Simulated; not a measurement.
**SiCl (doublet): from Hartree-Fock to the top rungs at distance Si1–Cl2 = 3.776 Å, cc-pVTZ**

How much of the correlation energy of SiCl (doublet) does each wave-function method recover here?

Computed with an electronic-structure code, Gaussian basis. Level: cc-pVTZ, core rule «outside noble gas», up to 10 orbitals frozen.

To be run: UHF; CCSD(T) on ROHF; CCSD(T) on UHF; BCCD(T) on ROHF; CISD as a restricted active space (open shells left free, so some higher excitations enter); CCSDT(Q) on ROHF; CCSDT(Q) on UHF; CASSCF and MRCISD+Q, 3 electrons in 3 orbitals; CASSCF and NEVPT2, 3 electrons in 3 orbitals; CASSCF and MRCISD+Q, 11 electrons in 8 orbitals; CASSCF and NEVPT4(SD), 11 electrons in 8 orbitals; CASSCF and NEVPT2, 11 electrons in 8 orbitals.

3 further runs of the same task are left out: 3 for a known fault of the program. Runs told in other sessions of the task aren't counted.

### 1 The system

The geometry derives from a PBE0/def2-TZVP stationary point (not a proven minimum). One bond is set to the value named and the two fragments are kept rigid.

2 atoms, charge 0, spin multiplicity 2.

Atoms are counted from 1 here; the program's logs count them from 0.

No contacts short enough for the rule that draws bonds.

In the tables R marks a restricted open-shell determinant and U an unrestricted one; 'pair' is the active space of 3 electrons in 3 orbitals; 'valence' is the active space of 11 electrons in 8 orbitals; energies count from the table's Hartree-Fock row.

### 2 UHF

in.yaml reads:

```yaml
crystal:
  periodic: [false, false, false]
  atoms:
    - {symbol: Si, position_ang: [0.000000, 0.000000, 0.000000]}
    - {symbol: Cl, position_ang: [0.000000, 0.000000, 3.776000]}
basis:
  gaussian: {orbitals: cc-pVTZ}
magnetization: {spin_polarized: true, initial_magnetization: 1}
hamiltonian: {xc: hf}
output: {orbitals: {seedname: orbitals}}
```

Run with:

```sh
$ dft run in.yaml --threads 1 --pin off --events-out ev --progress --plain --max-ram 4096MiB --backend cpu
```

What it wrote:

```text
Functional definition: HF
  name "HF"
  cite "Fock, Z. Phys. 61, 126 (1930) doi:10.1007/BF01340294"
  parent pbe
  exchange = exact_x
  correlation = 0
404 factors; integrals over basis functions are off by at most 7.8e-4 eV
mean field evaluation 1: about -20360.2395 eV, gradient 1.5e1 eV
mean field evaluation 2: about -20360.2464 eV, gradient 1.5e1 eV
mean field evaluation 4: about -20362.5013 eV, gradient 1.8e0 eV
mean field evaluation 8: about -20362.5822 eV, gradient 2.8e-1 eV
mean field evaluation 16: about -20363.5193 eV, gradient 1.3e-1 eV
mean field evaluation 32: about -20362.7023 eV, gradient 1.4e0 eV
mean field evaluation 64: about -20363.4593 eV, gradient 1.1e0 eV
mean field evaluation 96: about -20363.4459 eV, gradient 2.0e-1 eV
mean field evaluation 128: about -20363.3729 eV, gradient 1.3e-1 eV
mean field evaluation 160: about -20363.4475 eV, gradient 4.2e-2 eV
mean field evaluation 192: about -20363.2686 eV, gradient 8.4e-2 eV
mean field evaluation 224: about -20362.8339 eV, gradient 4.2e0 eV
mean field evaluation 256: about -20363.0228 eV, gradient 6.4e-1 eV
mean field evaluation 288: about -20362.5142 eV, gradient 8.2e0 eV
mean field evaluation 320: about -20363.3379 eV, gradient 7.8e-1 eV
mean field evaluation 352: about -20362.9201 eV, gradient 3.3e0 eV
mean field evaluation 384: about -20363.3599 eV, gradient 3.6e-2 eV
mean field evaluation 416: about -20362.5755 eV, gradient 1.8e-5 eV
mean field -20363.52172978 eV, -748.3456206788 hartree, gradient 4.9e-6 eV, S^2 1.700220; 10 other end points of the search recorded, 0 dependent functions left out
reference -20363.52172978 eV, -748.3456206788 hartree; 16, 15 occupied and 52, 53 virtual orbitals, 404 factors
Total energy: -20363.52172978 eV, -748.3456206788 hartree
```

It took 4.7 s on 1 thread of AMD EPYC 7R13, shared host; peak memory 0.25 GiB.

From the report: ⟨S²⟩ of the determinant 1.700 (pure doublet: 0.75). The determinant of HF (⟨S²⟩ 1.70) is far from a pure spin state, so its energy mixes those of several spin states; that is harmless only where they are near-degenerate.

### 3 CCSD(T) on ROHF

in.yaml reads:

```yaml
crystal:
  periodic: [false, false, false]
  atoms:
    - {symbol: Si, position_ang: [0.000000, 0.000000, 0.000000]}
    - {symbol: Cl, position_ang: [0.000000, 0.000000, 3.776000]}
basis:
  gaussian: {orbitals: cc-pVTZ}
magnetization: {spin_polarized: false, initial_magnetization: 1}
correlation: {method: ccsd_t, electrons: outside_noble_gas}
```

The command is unchanged.

What it wrote, cut to the lines that bear on the results:

```text
Functional definition: HF
  name "HF"
  cite "Fock, Z. Phys. 61, 126 (1930) doi:10.1007/BF01340294"
  parent pbe
[...]
404 factors; integrals over basis functions are off by at most 7.8e-4 eV
[...]
mean field -20362.44669921 eV, -748.3061140339 hartree, gradient 2.1e-6 eV, S^2 0.750000; 17 other end points of the search recorded, 0 dependent functions left out
[...]
determinant -20362.44669921 eV, -748.3061140339 hartree, with singles and doubles -20370.42740014 eV, -748.5993993836 hartree
determinant -20361.79125462 eV, -748.2820268893 hartree, with singles and doubles -20369.67020909 eV, -748.5715731257 hartree
determinant -20361.75393881 eV, -748.2806555589 hartree, with singles and doubles -20369.75632505 eV, -748.5747378288 hartree
determinant -20361.64133889 eV, -748.2765175881 hartree, with singles and doubles -20369.48430995 eV, -748.5647414584 hartree
[...]
determinant -20361.52660609 eV, -748.2723012354 hartree, with singles and doubles -20369.36692964 eV, -748.5604278116 hartree
determinant -20361.44640154 eV, -748.2693537724 hartree, with singles and doubles -20369.65326209 eV, -748.5709503350 hartree
determinant -20361.37716296 eV, -748.2668093018 hartree, with singles and doubles -20369.26976046 eV, -748.5568569101 hartree
unrestricted determinant -20363.52172978 eV, -748.3456206788 hartree, S^2 1.7002
10 core orbitals not correlated: weight in the atoms' cores, before any rotation towards them, 1.000 or more for the frozen orbitals, at most 0.000 for the correlated occupied ones
reference -20362.44669921 eV, -748.3061140339 hartree; 6, 5 occupied and 52, 53 virtual orbitals, 404 factors
second order -6.94969252 eV of doubles, -0.07578288 eV of singles
cycle   1  -7.98516448 eV  change   -4.5e-3 eV  update   1.4e-2
[...]
cycle  21  -8.02571496 eV  change    3.8e-6 eV  update   9.6e-6
perturbative correction -0.52795861 eV, -0.0194021212 hartree
Total energy: -20371.00037279 eV, -748.6204557399 hartree
```

Wall time 23 s (1 thread of AMD EPYC 7R13, shared host); peak memory 0.25 GiB.

From the report: correlation -8.5537 eV; T1 0.090; largest double amplitude 0.19.

### 4 CCSD(T) on UHF

in.yaml: that of step 3 with these lines changed.

```diff
@@ -7,3 +7,3 @@
   gaussian: {orbitals: cc-pVTZ}
-magnetization: {spin_polarized: false, initial_magnetization: 1}
+magnetization: {spin_polarized: true, initial_magnetization: 1}
 correlation: {method: ccsd_t, electrons: outside_noble_gas}
```

The command is unchanged.

What it wrote, cut to the lines that bear on the results:

```text
Functional definition: HF
  name "HF"
  cite "Fock, Z. Phys. 61, 126 (1930) doi:10.1007/BF01340294"
  parent pbe
[...]
404 factors; integrals over basis functions are off by at most 7.8e-4 eV
[...]
mean field -20363.52172978 eV, -748.3456206788 hartree, gradient 6.8e-6 eV, S^2 1.700220; 44 other end points of the search recorded, 0 dependent functions left out
determinant -20363.52172978 eV, -748.3456206788 hartree, with singles and doubles -20370.64448259 eV, -748.6073770165 hartree
determinant -20363.44767378 eV, -748.3428991710 hartree, with singles and doubles -20370.42427114 eV, -748.5992843950 hartree
determinant -20363.35657519 eV, -748.3395513593 hartree, with singles and doubles -20370.33211643 eV, -748.5958977718 hartree
determinant -20363.33105970 eV, -748.3386136824 hartree, with singles and doubles -20370.32070353 eV, -748.5954783553 hartree
[...]
determinant -20363.26908965 eV, -748.3363363252 hartree, with singles and doubles -20370.43352351 eV, -748.5996244134 hartree
determinant -20363.16665493 eV, -748.3325719186 hartree, with singles and doubles -20370.13155113 eV, -748.5885271330 hartree
determinant -20362.57548315 eV, -748.3108467565 hartree, with singles and doubles -20370.45542137 eV, -748.6004291446 hartree
determinant -20362.35287665 eV, -748.3026661182 hartree, with singles and doubles -20370.31754738 eV, -748.5953623690 hartree
10 core orbitals not correlated: weight in the atoms' cores, before any rotation towards them, 1.000 or more for the frozen orbitals, at most 0.000 for the correlated occupied ones
reference -20363.52172978 eV, -748.3456206788 hartree; 6, 5 occupied and 52, 53 virtual orbitals, 404 factors
second order -5.95180144 eV of doubles, -0.00000000 eV of singles
cycle   1  -7.13820463 eV  change    1.5e-6 eV  update   5.4e-6
perturbative correction -0.26418548 eV, -0.0097086374 hartree
Total energy: -20370.92411989 eV, -748.6176534977 hartree
```

Run time: 71 s. Hardware: 1 thread of AMD EPYC 7R13, shared host; peak memory 0.28 GiB.

From the report: ⟨S²⟩ of the determinant 1.700 (pure doublet: 0.75); correlation -7.4024 eV; T1 0.056; largest double amplitude 0.10. The determinant of CCSD(T) (⟨S²⟩ 1.70) is far from a pure spin state, so its energy mixes those of several spin states; high orders of coupled cluster remove much of that, low ones don't.

### 5 BCCD(T) on ROHF

in.yaml reads:

```yaml
crystal:
  periodic: [false, false, false]
  atoms:
    - {symbol: Si, position_ang: [0.000000, 0.000000, 0.000000]}
    - {symbol: Cl, position_ang: [0.000000, 0.000000, 3.776000]}
basis:
  gaussian: {orbitals: cc-pVTZ}
magnetization: {spin_polarized: false, initial_magnetization: 1}
correlation: {method: bccd_t, electrons: outside_noble_gas}
```

Same command.

What it wrote, cut to the lines that bear on the results:

```text
Functional definition: HF
  name "HF"
  cite "Fock, Z. Phys. 61, 126 (1930) doi:10.1007/BF01340294"
  parent pbe
[...]
404 factors; integrals over basis functions are off by at most 7.8e-4 eV
[...]
mean field -20362.44669921 eV, -748.3061140339 hartree, gradient 2.1e-6 eV, S^2 0.750000; 17 other end points of the search recorded, 0 dependent functions left out
[...]
determinant -20362.44669921 eV, -748.3061140339 hartree, with singles and doubles -20370.42740014 eV, -748.5993993836 hartree
determinant -20361.79125462 eV, -748.2820268893 hartree, with singles and doubles -20369.67020909 eV, -748.5715731257 hartree
determinant -20361.75393881 eV, -748.2806555589 hartree, with singles and doubles -20369.75632505 eV, -748.5747378288 hartree
determinant -20361.64133889 eV, -748.2765175881 hartree, with singles and doubles -20369.48430995 eV, -748.5647414584 hartree
[...]
determinant -20361.52660609 eV, -748.2723012354 hartree, with singles and doubles -20369.36692964 eV, -748.5604278116 hartree
determinant -20361.44640154 eV, -748.2693537724 hartree, with singles and doubles -20369.65326209 eV, -748.5709503350 hartree
determinant -20361.37716296 eV, -748.2668093018 hartree, with singles and doubles -20369.26976046 eV, -748.5568569101 hartree
unrestricted determinant -20363.52172978 eV, -748.3456206788 hartree, S^2 1.7002
10 core orbitals not correlated: weight in the atoms' cores, before any rotation towards them, 1.000 or more for the frozen orbitals, at most 0.000 for the correlated occupied ones
reference -20362.44669921 eV, -748.3061140339 hartree; 6, 5 occupied and 52, 53 virtual orbitals, 404 factors
second order -6.94969252 eV of doubles, -0.07578288 eV of singles
cycle   1  -7.94788210 eV  change    3.3e-2 eV  update   7.6e-2
[...]
cycle 275  -8.19190164 eV  change    5.0e-6 eV  update   1.2e-5
perturbative correction -0.30245098 eV, -0.0111148686 hartree
Total energy: -20370.94105183 eV, -748.6182757351 hartree
```

It took 38 s on 1 thread of AMD EPYC 7R13, shared host; peak memory 0.26 GiB.

From the report: correlation -8.4944 eV; largest double amplitude 0.10.

### 6 CISD as a restricted active space (open shells left free, so some higher excitations enter)

in.yaml: that of step 5 with these lines changed.

```diff
@@ -8,2 +8,2 @@
 magnetization: {spin_polarized: false, initial_magnetization: 1}
-correlation: {method: bccd_t, electrons: outside_noble_gas}
+correlation: {active_space: {ras: {orbitals: [5, 1, 52], electrons: 11, max_holes: 2, max_particles: 2}, fixed_orbitals: true}}
```

Same command.

What it wrote, cut to the lines that bear on the results:

```text
Functional definition: HF
  name "HF"
  cite "Fock, Z. Phys. 61, 126 (1930) doi:10.1007/BF01340294"
  parent pbe
[...]
404 factors; integrals over basis functions are off by at most 7.8e-4 eV
[...]
mean field -20362.44669921 eV, -748.3061140339 hartree, gradient 2.1e-6 eV, S^2 0.750000; 13 other end points of the search recorded, 0 dependent functions left out
reference -20362.44669921 eV, -748.3061140339 hartree; 16, 15 occupied and 52, 53 virtual orbitals, 404 factors
state -20369.60036466 eV, -748.5690063901 hartree
Total energy: -20369.60036466 eV, -748.5690063901 hartree
```

Wall time 11 s (1 thread of AMD EPYC 7R13, shared host); peak memory 0.25 GiB.

From the report: 46,106 determinants.

### 7 CCSDT(Q) on ROHF

in.yaml: that of step 6 with these lines changed.

```diff
@@ -8,2 +8,2 @@
 magnetization: {spin_polarized: false, initial_magnetization: 1}
-correlation: {active_space: {ras: {orbitals: [5, 1, 52], electrons: 11, max_holes: 2, max_particles: 2}, fixed_orbitals: true}}
+correlation: {method: ccsdt_q, electrons: outside_noble_gas}
```

Run with:

```sh
$ dft run in.yaml --threads 2 --pin off --events-out ev --progress --plain --max-ram 24576MiB --backend cuda --devices 0, --max-vram 18GiB
```

What it wrote, cut to the lines that bear on the results:

```text
Functional definition: HF
  name "HF"
  cite "Fock, Z. Phys. 61, 126 (1930) doi:10.1007/BF01340294"
  parent pbe
[...]
697 factors; integrals over basis functions are off by at most 1.7e-7 eV
[...]
mean field -20362.44670490 eV, -748.3061142429 hartree, gradient 6.0e-6 eV, S^2 0.750000; 17 other end points of the search recorded, 0 dependent functions left out
[...]
determinant -20362.44670490 eV, -748.3061142429 hartree, with singles and doubles -20370.42741377 eV, -748.5993998843 hartree
determinant -20361.79127594 eV, -748.2820276731 hartree, with singles and doubles -20369.67022937 eV, -748.5715738710 hartree
determinant -20361.75396607 eV, -748.2806565607 hartree, with singles and doubles -20369.75635097 eV, -748.5747387814 hartree
determinant -20361.64135788 eV, -748.2765182859 hartree, with singles and doubles -20369.48433986 eV, -748.5647425576 hartree
[...]
determinant -20361.52662641 eV, -748.2723019823 hartree, with singles and doubles -20369.36695816 eV, -748.5604288596 hartree
determinant -20361.44642044 eV, -748.2693544671 hartree, with singles and doubles -20369.65328357 eV, -748.5709511242 hartree
determinant -20361.37719671 eV, -748.2668105418 hartree, with singles and doubles -20369.26979737 eV, -748.5568582665 hartree
unrestricted determinant -20363.52174561 eV, -748.3456212604 hartree, S^2 1.7002
10 core orbitals not correlated: weight in the atoms' cores, before any rotation towards them, 1.000 or more for the frozen orbitals, at most 0.000 for the correlated occupied ones
reference -20362.44670490 eV, -748.3061142429 hartree; 6, 5 occupied and 52, 53 virtual orbitals, 697 factors
second order -6.94973293 eV of doubles, -0.07578288 eV of singles
cycle   1  -7.51391896 eV  change   -4.9e-1 eV  update   1.7e-1
[...]
cycle  10  -8.57915220 eV  change    6.3e-7 eV  update   9.6e-7
perturbative correction -0.13214374 eV, -0.0048561930 hartree
Total energy: -20371.15800084 eV, -748.6262484641 hartree
```

Run time: 33 s. Hardware: 1 × H100 (card shared with other runs) with 2 threads of AMD EPYC 7R13, shared host; peak host memory 0.92 GiB.

From the report: correlation -8.7113 eV; T1 0.109; largest double amplitude 0.35.

### 8 CCSDT(Q) on UHF

in.yaml: that of step 7 with these lines changed.

```diff
@@ -7,3 +7,3 @@
   gaussian: {orbitals: cc-pVTZ}
-magnetization: {spin_polarized: false, initial_magnetization: 1}
+magnetization: {spin_polarized: true, initial_magnetization: 1}
 correlation: {method: ccsdt_q, electrons: outside_noble_gas}
```

The command is unchanged.

What it wrote, cut to the lines that bear on the results:

```text
Functional definition: HF
  name "HF"
  cite "Fock, Z. Phys. 61, 126 (1930) doi:10.1007/BF01340294"
  parent pbe
[...]
697 factors; integrals over basis functions are off by at most 1.7e-7 eV
[...]
mean field -20363.52174561 eV, -748.3456212604 hartree, gradient 1.6e-6 eV, S^2 1.700220; 42 other end points of the search recorded, 0 dependent functions left out
determinant -20363.52174561 eV, -748.3456212604 hartree, with singles and doubles -20370.64450063 eV, -748.6073776792 hartree
determinant -20363.44769401 eV, -748.3428999143 hartree, with singles and doubles -20370.42429998 eV, -748.5992854549 hartree
determinant -20363.35659312 eV, -748.3395520184 hartree, with singles and doubles -20370.33214245 eV, -748.5958987279 hartree
determinant -20363.33108528 eV, -748.3386146224 hartree, with singles and doubles -20370.32073524 eV, -748.5954795207 hartree
[...]
determinant -20363.16667384 eV, -748.3325726134 hartree, with singles and doubles -20370.13157867 eV, -748.5885281449 hartree
determinant -20362.57548910 eV, -748.3108469751 hartree, with singles and doubles -20370.45543445 eV, -748.6004296254 hartree
determinant -20362.35289434 eV, -748.3026667686 hartree, with singles and doubles -20370.31753526 eV, -748.5953619235 hartree
10 core orbitals not correlated: weight in the atoms' cores, before any rotation towards them, 1.000 or more for the frozen orbitals, at most 0.000 for the correlated occupied ones
reference -20363.52174561 eV, -748.3456212604 hartree; 6, 5 occupied and 52, 53 virtual orbitals, 697 factors
second order -5.95182244 eV of doubles, -0.00000000 eV of singles
cycle   1  -6.75373897 eV  change   -8.0e-1 eV  update   9.0e-2
[...]
cycle  55  -7.52566308 eV  change    1.6e-7 eV  update   1.3e-6
perturbative correction -0.04957541 eV, -0.0018218627 hartree
Total energy: -20371.09698410 eV, -748.6240061401 hartree
```

Run time: 64 s. Hardware: 1 × H100 (card shared with other runs) with 2 threads of AMD EPYC 7R13, shared host; peak host memory 0.87 GiB.

From the report: ⟨S²⟩ of the determinant 1.700 (pure doublet: 0.75); correlation -7.5752 eV; T1 0.090; largest double amplitude 0.33. The determinant of CCSDT(Q) (⟨S²⟩ 1.70) is far from a pure spin state, so its energy mixes those of several spin states; high orders of coupled cluster remove much of that, low ones don't.

### 9 CASSCF and MRCISD+Q, 3 electrons in 3 orbitals

in.yaml reads:

```yaml
crystal:
  periodic: [false, false, false]
  atoms:
    - {symbol: Si, position_ang: [0.000000, 0.000000, 0.000000]}
    - {symbol: Cl, position_ang: [0.000000, 0.000000, 3.776000]}
basis:
  gaussian: {orbitals: cc-pVTZ}
magnetization: {spin_polarized: false, initial_magnetization: 1}
correlation: {method: fic_mrcisd_q, electrons: outside_noble_gas, active_space: {window: {electrons: 3, orbitals: 3}}}
```

Launched as before.

What it wrote, cut to the lines that bear on the results:

```text
Functional definition: HF
  name "HF"
  cite "Fock, Z. Phys. 61, 126 (1930) doi:10.1007/BF01340294"
  parent pbe
[...]
404 factors; integrals over basis functions are off by at most 7.8e-4 eV
[...]
mean field -20362.44669921 eV, -748.3061140339 hartree, gradient 2.1e-6 eV, S^2 0.750000; 13 other end points of the search recorded, 0 dependent functions left out
reference -20362.44669921 eV, -748.3061140339 hartree; 16, 15 occupied and 52, 53 virtual orbitals, 404 factors
state -20363.40692753 eV, -748.3414017739 hartree
contracted CI cycle   1: correlation 0.00000000 eV, 0.0000000000 hartree, residual 2.25e1 eV
contracted CI cycle   2: correlation -6.56932325 eV, -0.2414181767 hartree, residual 2.86e0 eV
contracted CI cycle   3: correlation -6.69489613 eV, -0.2460328950 hartree, residual 6.04e-1 eV
[...]
contracted CI cycle   3: correlation -6.61049824 eV, -0.2429313295 hartree, residual 5.30e-1 eV
contracted CI cycle   4: correlation -6.61597768 eV, -0.2431326953 hartree, residual 1.45e-1 eV
contracted CI cycle   5: correlation -6.61634226 eV, -0.2431460935 hartree, residual 4.50e-2 eV
contracted CI cycle   6: correlation -6.61638220 eV, -0.2431475611 hartree, residual 1.67e-2 eV
contracted CI cycle   7: correlation -6.61638935 eV, -0.2431478239 hartree, residual 8.75e-3 eV
contracted CI cycle   8: correlation -6.61639124 eV, -0.2431478935 hartree, residual 4.80e-3 eV
contracted CI cycle   9: correlation -6.61639169 eV, -0.2431479098 hartree, residual 1.48e-3 eV
contracted CI cycle  10: correlation -6.61639172 eV, -0.2431479110 hartree, residual 4.03e-4 eV
state -20363.18486675 eV, -748.3332411907 hartree; corrected -20370.58108712 eV, -748.6050472759 hartree
state -20363.40692753 eV, -748.3414017739 hartree; corrected -20370.90939270 eV, -748.6171122835 hartree
Total energy: -20370.90939270 eV, -748.6171122835 hartree
```

Run time: 14 s. Hardware: 1 × H100 (card shared with other runs) with 2 threads of AMD EPYC 7R13, shared host; peak host memory 0.81 GiB.

From the report: 5 determinants; active occupations 1.52, 1.00, 0.48.

### 10 CASSCF and NEVPT2, 3 electrons in 3 orbitals

in.yaml: that of step 9 with these lines changed.

```diff
@@ -8,2 +8,2 @@
 magnetization: {spin_polarized: false, initial_magnetization: 1}
-correlation: {method: fic_mrcisd_q, electrons: outside_noble_gas, active_space: {window: {electrons: 3, orbitals: 3}}}
+correlation: {method: sc_nevpt2, electrons: outside_noble_gas, active_space: {window: {electrons: 3, orbitals: 3}}}
```

Run with:

```sh
$ dft run in.yaml --threads 1 --pin off --events-out ev --progress --plain --max-ram 4096MiB --backend cpu
```

What it wrote, cut to the lines that bear on the results:

```text
Functional definition: HF
  name "HF"
  cite "Fock, Z. Phys. 61, 126 (1930) doi:10.1007/BF01340294"
  parent pbe
[...]
404 factors; integrals over basis functions are off by at most 7.8e-4 eV
[...]
mean field -20362.44669921 eV, -748.3061140339 hartree, gradient 2.1e-6 eV, S^2 0.750000; 13 other end points of the search recorded, 0 dependent functions left out
reference -20362.44669921 eV, -748.3061140339 hartree; 16, 15 occupied and 52, 53 virtual orbitals, 404 factors
state -20363.40692753 eV, -748.3414017739 hartree
state -20363.40692753 eV, -748.3414017739 hartree; corrected -20369.77704147 eV, -748.5754991433 hartree
state -20362.86445086 eV, -748.3214661240 hartree
state -20362.86445086 eV, -748.3214661240 hartree; corrected -20369.42684039 eV, -748.5626294909 hartree
state -20363.40692753 eV, -748.3414017739 hartree; corrected -20369.77704147 eV, -748.5754991433 hartree
state -20363.18486675 eV, -748.3332411907 hartree
state -20363.18486675 eV, -748.3332411907 hartree; corrected -20369.40644324 eV, -748.5618799096 hartree
state -20363.40692753 eV, -748.3414017739 hartree; corrected -20369.77704147 eV, -748.5754991433 hartree
Total energy: -20369.77704147 eV, -748.5754991433 hartree
```

Wall time 9.5 s (1 thread of AMD EPYC 7R13, shared host); peak memory 0.25 GiB.

From the report: 5 determinants; active occupations 1.52, 1.00, 0.48.

(Continued in part 2 of 2.)
